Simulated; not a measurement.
According to the unnamed program at the PBEsol level (PAW), Cu in the fcc (Cu type) structure (Fm-3m) relaxes to a = 3.564 Å. Cu has 12 nearest neighbours from 2.52 Å (cuboctahedral).

Electronic character: metallic (no gap).

Measured, for comparison: a (Å) 3.595 [static lattice; 0 K; as given in Gábor I. Csonka, John P. Perdew, Adrienn Ruzsinszky et al., Physical Review B (2009), arXiv:0903.4037] against 3.564. The calculation is for a static lattice.

The PBEsol relaxation kept the symmetry of its start. The run is not spin-polarised.

Potentials: the later of the program's two PAW sets.
